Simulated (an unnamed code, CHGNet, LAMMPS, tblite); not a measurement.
**Zinc-blende ZnTe, lattice constant a**

Reference value: 6.104 Å (measured, room temperature, no zero-point or thermal correction, our sources range from 6.089 to 6.104; as tabulated in Albrecht et al. (1997), arXiv:cond-mat/9706128).

```csv
level (code),value (Å),difference (%)
BOP CdZnTe_v2.bop.table (LAMMPS),6.029,-1.23
GFN1-xTB (tblite),6.230,+2.06
CHGNet 0.3.0,6.192,+1.44
LDA (unnamed code),5.995,-1.79
PBE (unnamed code),6.179,+1.23
PBEsol-D3(BJ) (unnamed code),5.992,-1.83
Hartree–Fock (unnamed code),6.351,+4.05
```

Leaving aside BOP CdZnTe_v2.bop.table (doubt noted below): The reference is not for a static lattice or low temperature, so close values are not ranked against it. Off by more than 1.25 %, or 1.75 % on the side where a correction would as a rule narrow the miss (bounds picked here): Hartree–Fock (+4.05 %), GFN1-xTB (+2.06 %), PBEsol-D3(BJ) (-1.83 %), LDA (-1.79 %), CHGNet 0.3.0 (+1.44 %).

The reference isn't brought to a static lattice, while the calculations are for one, so the differences are not the levels' errors alone. A static lattice is as a rule a little smaller than the measured one.  BOP CdZnTe_v2.bop.table: the potential file covers more elements than this solid holds. GFN1-xTB: the method was fitted mainly to molecules. GFN1-xTB: the run uses a supercell at the zone centre in place of a k mesh. Hartree–Fock: the cell's volume is over a tenth larger than the measured one, in the same zinc-blende structure: mostly the level's own overestimate, as it leaves out electron correlation. Cutoffs and k meshes differ between the levels. The unnamed code's density-functional and Hartree–Fock values are scalar-relativistic unless marked +SOC, with PAW data made under PBE.

Empirical potentials (BOP CdZnTe_v2.bop.table) are fitted to chosen data: where that held the value shown, agreement is built in, and what lay outside the fit can be far off. Machine-learned potentials (CHGNet 0.3.0) are trained on DFT data: a solid inside that data is no test of them.

Differences are worked out from the printed values.

The unnamed code is a first-principles code.
